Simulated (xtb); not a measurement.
xtb input (GFN1-xTB):

```bash
xtb mol.xyz --gfn 1 --sp --chrg 1 --uhf 0
```
mol.xyz:
```
5

C      0.66635149    -0.08229039     0.02948477
C     -0.57464739     0.07096549    -0.02542704
H      1.73846136    -0.21468951     0.07692356
H     -1.02215701     1.01799782    -0.36525859
H     -1.26652897    -0.73535889     0.26398866
```

Output:

```
-----------------------------------------------------------
     |                   =====================                   |
     |                           x T B                           |
     |                   =====================                   |
     |                         S. Grimme                         |
     |          Mulliken Center for Theoretical Chemistry        |
     |                    University of Bonn                     |
      -----------------------------------------------------------

   xtb is free software: you can redistribute it and/or modify it under
   the terms of the GNU Lesser General Public License as published by
   the Free Software Foundation, either version 3 of the License, or
   (at your option) any later version.

   xtb is distributed in the hope that it will be useful,
   but WITHOUT ANY WARRANTY; without even the implied warranty of
   MERCHANTABILITY or FITNESS FOR A PARTICULAR PURPOSE.  See the
   GNU Lesser General Public License for more details.

   Cite this work as:
   * C. Bannwarth, E. Caldeweyher, S. Ehlert, A. Hansen, P. Pracht,
     J. Seibert, S. Spicher, S. Grimme, WIREs Comput. Mol. Sci., 2020, 11,
     e01493. DOI: 10.1002/wcms.1493

   for GFN2-xTB:
   * C. Bannwarth, S. Ehlert and S. Grimme., J. Chem. Theory Comput., 2019,
     15, 1652-1671. DOI: 10.1021/acs.jctc.8b01176
   for GFN1-xTB:
   * S. Grimme, C. Bannwarth, P. Shushkov, J. Chem. Theory Comput., 2017,
     13, 1989-2009. DOI: 10.1021/acs.jctc.7b00118
   for GFN0-xTB:
   * P. Pracht, E. Caldeweyher, S. Ehlert, S. Grimme, ChemRxiv, 2019, preprint.
     DOI: 10.26434/chemrxiv.8326202.v1
   for GFN-FF:
   * S. Spicher and S. Grimme, Angew. Chem. Int. Ed., 2020, 59, 15665-15673.
     DOI: 10.1002/anie.202004239

   for ALPB and GBSA implicit solvation:
   * S. Ehlert, M. Stahn, S. Spicher, S. Grimme, J. Chem. Theory Comput.,
     2021, 17, 4250-4261. DOI: 10.1021/acs.jctc.1c00471

   for ddCOSMO and CPCM-X implicit solvation:
   * M. Stahn, S. Ehlert, S. Grimme, J. Phys. Chem. A,
     2023, XX, XXXX-XXXX. DOI: 10.1021/acs.jpca.3c04382

   for DFT-D4:
   * E. Caldeweyher, C. Bannwarth and S. Grimme, J. Chem. Phys., 2017,
     147, 034112. DOI: 10.1063/1.4993215
   * E. Caldeweyher, S. Ehlert, A. Hansen, H. Neugebauer, S. Spicher,
     C. Bannwarth and S. Grimme, J. Chem. Phys., 2019, 150, 154122.
     DOI: 10.1063/1.5090222
   * E. Caldeweyher, J.-M. Mewes, S. Ehlert and S. Grimme, Phys. Chem. Chem. Phys.
     2020, 22, 8499-8512. DOI: 10.1039/D0CP00502A

   for sTDA-xTB:
   * S. Grimme and C. Bannwarth, J. Chem. Phys., 2016, 145, 054103.
     DOI: 10.1063/1.4959605

   in the mass-spec context:
   * V. Asgeirsson, C. Bauer and S. Grimme, Chem. Sci., 2017, 8, 4879.
     DOI: 10.1039/c7sc00601b
   * J. Koopman and S. Grimme, ACS Omega 2019, 4, 12, 15120-15133.
     DOI: 10.1021/acsomega.9b02011

   for metadynamics refer to:
   * S. Grimme, J. Chem. Theory Comput., 2019, 155, 2847-2862
     DOI: 10.1021/acs.jctc.9b00143

   for SPH calculations refer to:
   * S. Spicher and S. Grimme, J. Chem. Theory Comput., 2021, 17, 1701-1714
     DOI: 10.1021/acs.jctc.0c01306

   for ONIOM refer to:
   * C. Plett, A. Katbashev, S. Ehlert, S. Grimme, M. Bursch,
     Phys. Chem. Chem. Phys., 2023, 25, 17860-17868. DOI: 10.1039/D3CP02178E

   for DIPRO refer to:
   * J. Kohn, N. Gildemeister, S. Grimme, D. Fazzi, A. Hansen,
     J. Chem. Phys., 2023, just accepted.

   for PTB refer to:
   * S. Grimme, M. Mueller, A. Hansen, J. Chem. Phys., 2023, 158, 124111.
     DOI: 10.1063/5.0137838

   with help from (in alphabetical order)
   P. Atkinson, C. Bannwarth, F. Bohle, G. Brandenburg, E. Caldeweyher
   M. Checinski, S. Dohm, S. Ehlert, S. Ehrlich, I. Gerasimov, C. Hölzer
   A. Katbashev, J. Kohn, J. Koopman, C. Lavigne, S. Lehtola, F. März, M. Müller,
   F. Musil, H. Neugebauer, J. Pisarek, C. Plett, P. Pracht, F. Pultar,
   J. Seibert, P. Shushkov, S. Spicher, M. Stahn, M. Steiner, T. Strunk,
   J. Stückrath, T. Rose, and J. Unsleber

   ID    Z sym.   atoms
    1    6 C      1, 2
    2    1 H      3-5

           -------------------------------------------------
          |                Calculation Setup                |
           -------------------------------------------------

           -------------------------------------------------
          |                 G F N 1 - x T B                 |
           -------------------------------------------------

        Reference                      10.1021/acs.jctc.7b00118
      * Hamiltonian:
        H0-scaling (s, p, d)           1.850000    2.250000    2.000000
        zeta-weighting                 0.000000
      * Dispersion:
        s8                             2.400000
        a1                             0.630000
        a2                             5.000000
        s9                             0.000000
      * Repulsion:
        kExp                           1.500000
        rExp                           1.000000
      * Coulomb:
        alpha                          2.000000
        third order                    atomic
        anisotropic                    false
      * Halogen bond correction:
        rad-scale                      1.300000
        damping                        0.440000

          ...................................................
          :                      SETUP                      :
          :.................................................:
          :  # basis functions                  14          :
          :  # atomic orbitals                  14          :
          :  # shells                           10          :
          :  # electrons                        10          :
          :  # halogen bonds                     0          :
          :  max. iterations                   250          :
          :  Hamiltonian                  GFN1-xTB          :
          :  restarted?                      false          :
          :  GBSA solvation                  false          :
          :  PC potential                    false          :
          :  electronic temp.          300.0000000     K    :
          :  accuracy                    1.0000000          :
          :  -> integral cutoff          0.2500000E+02      :
          :  -> integral neglect         0.1000000E-07      :
          :  -> SCF convergence          0.1000000E-05 Eh   :
          :  -> wf. convergence          0.2000000E-04 e    :
          :  Broyden damping             0.4000000          :
          :  net charge                          1          :
          :  unpaired electrons                  0          :
          ...................................................

 iter      E             dE          RMSdq      gap      omega  full diag
   1     -5.2960060 -0.529601E+01  0.739E+00    3.55       0.0  T
   2     -5.3132266 -0.172205E-01  0.438E+00    3.24       1.0  T
   3     -5.3068132  0.641343E-02  0.275E+00    3.61       1.0  T
   4     -5.3235543 -0.167412E-01  0.141E-01    3.39       1.0  T
   5     -5.3236044 -0.501192E-04  0.181E-02    3.38       2.5  T
   6     -5.3236053 -0.871821E-06  0.742E-03    3.38       6.0  T
   7     -5.3236055 -0.218090E-06  0.840E-04    3.38      53.2  T
   8     -5.3236055 -0.221936E-08  0.120E-04    3.38     372.4  T
   9     -5.3236055 -0.115429E-09  0.266E-06    3.38   16819.5  T

   *** convergence criteria satisfied after 9 iterations ***

         #    Occupation            Energy/Eh            Energy/eV
      -------------------------------------------------------------
         1        2.0000           -0.9621731             -26.1821
         2        2.0000           -0.8964136             -24.3927
         3        2.0000           -0.8470081             -23.0483
         4        2.0000           -0.8333475             -22.6765
         5        2.0000           -0.7843197             -21.3424 (HOMO)
         6                         -0.6600308             -17.9604 (LUMO)
         7                         -0.5441859             -14.8081
         8                         -0.3974017             -10.8139
         9                         -0.3675040             -10.0003
        10                         -0.3464041              -9.4261
       ...                                ...                  ...
        14                          0.7006798              19.0665
      -------------------------------------------------------------
                  HL-Gap            0.1242889 Eh            3.3821 eV
             Fermi-level           -0.7221753 Eh          -19.6514 eV

 SCC (total)                   0 d,  0 h,  0 min,  0.004 sec
 SCC setup                      ...        0 min,  0.000 sec (  3.578%)
 Dispersion                     ...        0 min,  0.000 sec (  1.588%)
 classical contributions        ...        0 min,  0.000 sec (  0.708%)
 integral evaluation            ...        0 min,  0.001 sec ( 20.519%)
 iterations                     ...        0 min,  0.002 sec ( 37.743%)
 molecular gradient             ...        0 min,  0.001 sec ( 29.891%)
 printout                       ...        0 min,  0.000 sec (  5.557%)

         :::::::::::::::::::::::::::::::::::::::::::::::::::::
         ::                     SUMMARY                     ::
         :::::::::::::::::::::::::::::::::::::::::::::::::::::
         :: total energy              -5.197940866395 Eh    ::
         :: gradient norm              0.011824582601 Eh/a0 ::
         :: HOMO-LUMO gap              3.382072603948 eV    ::
         ::.................................................::
         :: SCC energy                -5.323605524667 Eh    ::
         :: -> electrostatic           0.152623042899 Eh    ::
         :: repulsion energy           0.126365649604 Eh    ::
         :: dispersion energy         -0.000700991331 Eh    ::
         :: halogen bond corr.         0.000000000000 Eh    ::
         :: add. restraining           0.000000000000 Eh    ::
         :: total charge               1.000000000000 e     ::
         :::::::::::::::::::::::::::::::::::::::::::::::::::::

           -------------------------------------------------
          |                Property Printout                |
           -------------------------------------------------

    * Orbital Energies and Occupations

         #    Occupation            Energy/Eh            Energy/eV
      -------------------------------------------------------------
         1        2.0000           -0.9621731             -26.1821
         2        2.0000           -0.8964136             -24.3927
         3        2.0000           -0.8470081             -23.0483
         4        2.0000           -0.8333475             -22.6765
         5        2.0000           -0.7843197             -21.3424 (HOMO)
         6                         -0.6600308             -17.9604 (LUMO)
         7                         -0.5441859             -14.8081
         8                         -0.3974017             -10.8139
         9                         -0.3675040             -10.0003
        10                         -0.3464041              -9.4261
        11                         -0.1244020              -3.3851
        12                          0.0002211               0.0060
        13                          0.0599466               1.6312
        14                          0.7006798              19.0665
      -------------------------------------------------------------
                  HL-Gap            0.1242889 Eh            3.3821 eV
             Fermi-level           -0.7221753 Eh          -19.6514 eV

  Mulliken/CM5 charges         n(s)   n(p)   n(d)
     1C     0.27697  0.21935   1.226  2.497  0.000
     2C     0.03335 -0.06180   1.082  2.885  0.000
     3H     0.20254  0.25357   0.797  0.000  0.000
     4H     0.24357  0.29445   0.756  0.000  0.000
Note: The following floating-point exceptions are signalling: IEEE_DENORMAL
normal termination of xtb
     5H     0.24357  0.29445   0.756  0.000  0.000

Wiberg/Mayer (AO) data.
largest (>0.10) Wiberg bond orders for each atom

 ---------------------------------------------------------------------------
     #   Z sym  total        # sym  WBO       # sym  WBO       # sym  WBO
 ---------------------------------------------------------------------------
     1   6 C    3.547 --     2 C    2.366     3 H    0.939     5 H    0.121
                             4 H    0.121
     2   6 C    3.973 --     1 C    2.366     4 H    0.800     5 H    0.800
     3   1 H    0.954 --     1 C    0.939
     4   1 H    0.938 --     2 C    0.800     1 C    0.121
     5   1 H    0.938 --     2 C    0.800     1 C    0.121
 ---------------------------------------------------------------------------

Topologies differ in total number of bonds
Writing topology from bond orders to xtbtopo.mol

 dipole moment from electron density (au)
     X       Y       Z
  -0.0492   0.0061  -0.0022  total (Debye):    0.126

           -------------------------------------------------
          | TOTAL ENERGY               -5.197940866395 Eh   |
          | GRADIENT NORM               0.011824582601 Eh/α |
          | HOMO-LUMO GAP               3.382072603948 eV   |
           -------------------------------------------------

------------------------------------------------------------------------
------------------------------------------------------------------------
 total:
 SCF:
```
